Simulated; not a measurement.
# BNH2 (triplet): the correlation ladder at a displaced geometry (v2), cc-pVDZ

Aim: climb from Hartree-Fock through coupled cluster and multireference methods for BNH2 (triplet) at one geometry and basis, and see what each rung misses.

Computed with an electronic-structure code, Gaussian basis. Level: cc-pVDZ, core rule «outside noble gas», up to 2 orbitals frozen.

To be run: UHF; CCSD(T) on ROHF; CCSD(T) on UHF; BCCD(T) on ROHF; CISD as a restricted active space (open shells left free, so some higher excitations enter); CCSDT(Q) on ROHF; CCSDT(Q) on UHF; CASSCF and MRCISD+Q, 10 electrons in 10 orbitals; CASSCF and MRCISD+Q(relaxed), 10 electrons in 10 orbitals; CASSCF and NEVPT2, 10 electrons in 10 orbitals.

24 further runs of the same task are left out: 3 for a known fault of the program, 11 that didn't finish, 10 set aside as unsound or not needed. Runs told in other sessions of the task aren't counted.

**1. The geometry**

The geometry is a PBE0/def2-TZVP stationary point (not a proven minimum) with its atoms shifted at random (size 0.100 Å).

4 atoms, charge 0, spin multiplicity 3.

Atoms are counted from 1 here; the program's logs count them from 0.

Bond lengths: B1–N2 1.366 Å, N2–H3 1.047 Å, N2–H4 0.948 Å. Angles: B1–N2–H3 121.9°, B1–N2–H4 124.3°, H3–N2–H4 109.4°.

In the tables R marks a restricted open-shell determinant and U an unrestricted one; 'valence' is the active space of 10 electrons in 10 orbitals; energies count from the table's Hartree-Fock row.

**2. UHF**

Contents of in.yaml:

```yaml
crystal:
  periodic: [false, false, false]
  atoms:
    - {symbol: B, position_ang: [0.089570, -0.000488, 0.851856]}
    - {symbol: N, position_ang: [-0.075304, 0.007886, -0.504007]}
    - {symbol: H, position_ang: [0.001316, -0.865488, -1.075610]}
    - {symbol: H, position_ang: [0.084425, 0.761142, -1.057396]}
basis:
  gaussian: {orbitals: cc-pVDZ}
magnetization: {spin_polarized: true, initial_magnetization: 2}
hamiltonian: {xc: hf}
output: {orbitals: {seedname: orbitals}}
```

Run with:

```console
dft run in.yaml --threads 1 --pin off --events-out ev --progress --plain --max-ram 2393MiB
```

Log:

```text
Functional definition: HF
  name "HF"
  cite "Fock, Z. Phys. 61, 126 (1930) doi:10.1007/BF01340294"
  parent pbe
  exchange = exact_x
  correlation = 0
354 factors; integrals over basis functions are off by at most 1.3e-3 eV
mean field evaluation 1: about -2179.8755 eV, gradient 1.8e1 eV
mean field evaluation 2: about -2179.8761 eV, gradient 1.8e1 eV
mean field evaluation 4: about -2182.2162 eV, gradient 3.2e0 eV
mean field evaluation 8: about -2182.4049 eV, gradient 3.0e-1 eV
mean field -2182.40872654 eV, -80.2020414106 hartree, gradient 1.5e-5 eV, S^2 2.020332; 0 other end points of the search recorded, 0 dependent functions left out
reference -2182.40872654 eV, -80.2020414106 hartree; 8, 6 occupied and 30, 32 virtual orbitals, 354 factors
Total energy: -2182.40872654 eV, -80.2020414106 hartree
```

Run time: 0.18 s. Hardware: 1 thread of Arm Neoverse V1, shared host.

From the report: ⟨S²⟩ of the determinant 2.020 (pure triplet: 2.00).

**3. CCSD(T) on ROHF**

in.yaml: that of step 2 with these lines changed.

```diff
@@ -9,4 +9,3 @@
   gaussian: {orbitals: cc-pVDZ}
-magnetization: {spin_polarized: true, initial_magnetization: 2}
-hamiltonian: {xc: hf}
-output: {orbitals: {seedname: orbitals}}
+magnetization: {spin_polarized: false, initial_magnetization: 2}
+correlation: {method: ccsd_t, electrons: outside_noble_gas}
```

Same command.

Log, cut to the lines that bear on the results:

```text
Functional definition: HF
  name "HF"
  cite "Fock, Z. Phys. 61, 126 (1930) doi:10.1007/BF01340294"
  parent pbe
[...]
354 factors; integrals over basis functions are off by at most 1.3e-3 eV
[...]
mean field -2182.34009416 eV, -80.1995192172 hartree, gradient 2.6e-6 eV, S^2 2.000000; 3 other end points of the search recorded, 0 dependent functions left out
determinant -2182.34009416 eV, -80.1995192172 hartree, with singles and doubles -2188.63273615 eV, -80.4307695449 hartree
determinant -2180.72436603 eV, -80.1401423034 hartree, with singles and doubles -2186.82558581 eV, -80.3643579948 hartree
2 core orbitals not correlated: weight in the atoms' cores, before any rotation towards them, 1.000 or more for the frozen orbitals, at most 0.000 for the correlated occupied ones
reference -2182.34009416 eV, -80.1995192172 hartree; 6, 4 occupied and 30, 32 virtual orbitals, 354 factors
second order -5.74106635 eV of doubles, -0.03021555 eV of singles
cycle   1  -6.29274217 eV  change   -1.0e-4 eV  update   6.5e-4
[...]
cycle   8  -6.29285958 eV  change   -2.7e-6 eV  update   6.6e-6
perturbative correction -0.17189849 eV, -0.0063171529 hartree
Total energy: -2188.80485223 eV, -80.4370946943 hartree
```

Run time: 0.99 s. Hardware: 1 thread of Arm Neoverse V1, shared host.

From the report: correlation -6.4648 eV; T1 0.024; largest double amplitude 0.05.

**4. CCSD(T) on UHF**

in.yaml: that of step 3 with these lines changed.

```diff
@@ -9,3 +9,3 @@
   gaussian: {orbitals: cc-pVDZ}
-magnetization: {spin_polarized: false, initial_magnetization: 2}
+magnetization: {spin_polarized: true, initial_magnetization: 2}
 correlation: {method: ccsd_t, electrons: outside_noble_gas}
```

Same command.

Log, cut to the lines that bear on the results:

```text
Functional definition: HF
  name "HF"
  cite "Fock, Z. Phys. 61, 126 (1930) doi:10.1007/BF01340294"
  parent pbe
[...]
354 factors; integrals over basis functions are off by at most 1.3e-3 eV
[...]
mean field -2182.40872654 eV, -80.2020414106 hartree, gradient 1.1e-6 eV, S^2 2.020333; 1 other end points of the search recorded, 0 dependent functions left out
determinant -2182.40872654 eV, -80.2020414106 hartree, with singles and doubles -2188.63284786 eV, -80.4307736502 hartree
determinant -2180.78073379 eV, -80.1422137804 hartree, with singles and doubles -2186.82705402 eV, -80.3644119507 hartree
2 core orbitals not correlated: weight in the atoms' cores, before any rotation towards them, 1.000 or more for the frozen orbitals, at most 0.000 for the correlated occupied ones
reference -2182.40872654 eV, -80.2020414106 hartree; 6, 4 occupied and 30, 32 virtual orbitals, 354 factors
second order -5.72601875 eV of doubles, -0.00000000 eV of singles
cycle   1  -6.22443467 eV  change   -3.1e-4 eV  update   9.2e-4
[...]
cycle   8  -6.22490852 eV  change    4.6e-7 eV  update   5.5e-6
perturbative correction -0.17134400 eV, -0.0062967758 hartree
Total energy: -2188.80497906 eV, -80.4370993551 hartree
```

Run time: 0.96 s. Hardware: 1 thread of Arm Neoverse V1, shared host.

From the report: ⟨S²⟩ of the determinant 2.020 (pure triplet: 2.00); correlation -6.3963 eV; T1 0.018; largest double amplitude 0.06.

**5. BCCD(T) on ROHF**

in.yaml: that of step 4 with these lines changed.

```diff
@@ -9,3 +9,3 @@
   gaussian: {orbitals: cc-pVDZ}
-magnetization: {spin_polarized: true, initial_magnetization: 2}
-correlation: {method: ccsd_t, electrons: outside_noble_gas}
+magnetization: {spin_polarized: false, initial_magnetization: 2}
+correlation: {method: bccd_t, electrons: outside_noble_gas}
```

Same command.

Log, cut to the lines that bear on the results:

```text
Functional definition: HF
  name "HF"
  cite "Fock, Z. Phys. 61, 126 (1930) doi:10.1007/BF01340294"
  parent pbe
[...]
354 factors; integrals over basis functions are off by at most 1.3e-3 eV
[...]
mean field -2182.34009416 eV, -80.1995192172 hartree, gradient 2.6e-6 eV, S^2 2.000000; 3 other end points of the search recorded, 0 dependent functions left out
determinant -2182.34009416 eV, -80.1995192172 hartree, with singles and doubles -2188.63273615 eV, -80.4307695449 hartree
determinant -2180.72436603 eV, -80.1401423034 hartree, with singles and doubles -2186.82558581 eV, -80.3643579948 hartree
2 core orbitals not correlated: weight in the atoms' cores, before any rotation towards them, 1.000 or more for the frozen orbitals, at most 0.000 for the correlated occupied ones
reference -2182.34009416 eV, -80.1995192172 hartree; 6, 4 occupied and 30, 32 virtual orbitals, 354 factors
second order -5.74106635 eV of doubles, -0.03021555 eV of singles
cycle   1  -6.28058289 eV  change    1.2e-2 eV  update   9.8e-3
[...]
cycle  10  -6.28216201 eV  change    5.1e-6 eV  update   9.1e-6
perturbative correction -0.18195774 eV, -0.0066868237 hartree
Total energy: -2188.80421391 eV, -80.4370712365 hartree
```

It took 1.2 s on 1 thread of Arm Neoverse V1, shared host.

From the report: correlation -6.4641 eV; largest double amplitude 0.05.

**6. CISD as a restricted active space (open shells left free, so some higher excitations enter)**

in.yaml: that of step 5 with these lines changed.

```diff
@@ -10,2 +10,2 @@
 magnetization: {spin_polarized: false, initial_magnetization: 2}
-correlation: {method: bccd_t, electrons: outside_noble_gas}
+correlation: {active_space: {ras: {orbitals: [4, 2, 30], electrons: 10, max_holes: 2, max_particles: 2}, fixed_orbitals: true}}
```

Same command.

Log:

```text
Functional definition: HF
  name "HF"
  cite "Fock, Z. Phys. 61, 126 (1930) doi:10.1007/BF01340294"
  parent pbe
  exchange = exact_x
  correlation = 0
354 factors; integrals over basis functions are off by at most 1.3e-3 eV
mean field evaluation 1: about -2180.0454 eV, gradient 2.3e1 eV
mean field evaluation 2: about -2180.0459 eV, gradient 2.3e1 eV
mean field evaluation 4: about -2182.2917 eV, gradient 3.0e0 eV
mean field evaluation 8: about -2182.3401 eV, gradient 1.8e-4 eV
mean field evaluation 16: about -2182.2004 eV, gradient 1.8e0 eV
mean field -2182.34009416 eV, -80.1995192172 hartree, gradient 2.6e-6 eV, S^2 2.000000; 2 other end points of the search recorded, 0 dependent functions left out
reference -2182.34009416 eV, -80.1995192172 hartree; 8, 6 occupied and 30, 32 virtual orbitals, 354 factors
state -2188.28159126 eV, -80.4178652084 hartree
Total energy: -2188.28159126 eV, -80.4178652084 hartree
```

Wall time 1.1 s (1 thread of Arm Neoverse V1, shared host).

From the report: 129,456 determinants.

**7. CCSDT(Q) on ROHF**

in.yaml: that of step 6 with these lines changed.

```diff
@@ -10,2 +10,2 @@
 magnetization: {spin_polarized: false, initial_magnetization: 2}
-correlation: {active_space: {ras: {orbitals: [4, 2, 30], electrons: 10, max_holes: 2, max_particles: 2}, fixed_orbitals: true}}
+correlation: {method: ccsdt_q, electrons: outside_noble_gas}
```

The command is unchanged.

Log, cut to the lines that bear on the results:

```text
Functional definition: HF
  name "HF"
  cite "Fock, Z. Phys. 61, 126 (1930) doi:10.1007/BF01340294"
  parent pbe
[...]
718 factors; integrals over basis functions are off by at most 2.4e-7 eV
[...]
mean field -2182.34011938 eV, -80.1995201441 hartree, gradient 2.6e-6 eV, S^2 2.000000; 3 other end points of the search recorded, 0 dependent functions left out
determinant -2182.34011938 eV, -80.1995201441 hartree, with singles and doubles -2188.63274669 eV, -80.4307699323 hartree
determinant -2180.72439716 eV, -80.1401434475 hartree, with singles and doubles -2186.82560229 eV, -80.3643586007 hartree
2 core orbitals not correlated: weight in the atoms' cores, before any rotation towards them, 1.000 or more for the frozen orbitals, at most 0.000 for the correlated occupied ones
reference -2182.34011938 eV, -80.1995201441 hartree; 6, 4 occupied and 30, 32 virtual orbitals, 718 factors
second order -5.74107494 eV of doubles, -0.03021567 eV of singles
cycle   1  -6.06283611 eV  change   -2.9e-1 eV  update   6.8e-2
[...]
cycle  18  -6.48185073 eV  change   -3.7e-8 eV  update   9.1e-7
perturbative correction -0.01298490 eV, -0.0004771863 hartree
Total energy: -2188.83495501 eV, -80.4382009510 hartree
```

It took 23 s on 1 thread of Arm Neoverse V1, shared host; peak memory 0.3 GiB.

From the report: correlation -6.4948 eV; T1 0.024; largest double amplitude 0.06.

**8. CCSDT(Q) on UHF**

in.yaml: that of step 7 with these lines changed.

```diff
@@ -9,3 +9,3 @@
   gaussian: {orbitals: cc-pVDZ}
-magnetization: {spin_polarized: false, initial_magnetization: 2}
+magnetization: {spin_polarized: true, initial_magnetization: 2}
 correlation: {method: ccsdt_q, electrons: outside_noble_gas}
```

The command is unchanged.

Log, cut to the lines that bear on the results:

```text
Functional definition: HF
  name "HF"
  cite "Fock, Z. Phys. 61, 126 (1930) doi:10.1007/BF01340294"
  parent pbe
[...]
718 factors; integrals over basis functions are off by at most 2.4e-7 eV
[...]
mean field -2182.40875169 eV, -80.2020423348 hartree, gradient 1.1e-6 eV, S^2 2.020333; 1 other end points of the search recorded, 0 dependent functions left out
determinant -2182.40875169 eV, -80.2020423348 hartree, with singles and doubles -2188.63285865 eV, -80.4307740468 hartree
determinant -2180.78076539 eV, -80.1422149418 hartree, with singles and doubles -2186.82707052 eV, -80.3644125569 hartree
2 core orbitals not correlated: weight in the atoms' cores, before any rotation towards them, 1.000 or more for the frozen orbitals, at most 0.000 for the correlated occupied ones
reference -2182.40875169 eV, -80.2020423348 hartree; 6, 4 occupied and 30, 32 virtual orbitals, 718 factors
second order -5.72602726 eV of doubles, -0.00000000 eV of singles
cycle   1  -6.00621699 eV  change   -2.8e-1 eV  update   6.5e-2
[...]
cycle  18  -6.41337984 eV  change   -2.0e-7 eV  update   8.4e-7
perturbative correction -0.01413751 eV, -0.0005195437 hartree
Total energy: -2188.83626903 eV, -80.4382492404 hartree
```

It took 21 s on 1 thread of Arm Neoverse V1, shared host; peak memory 0.27 GiB.

From the report: ⟨S²⟩ of the determinant 2.020 (pure triplet: 2.00); correlation -6.4275 eV; T1 0.018; largest double amplitude 0.06.

(Part 1 of 2 ends here.)
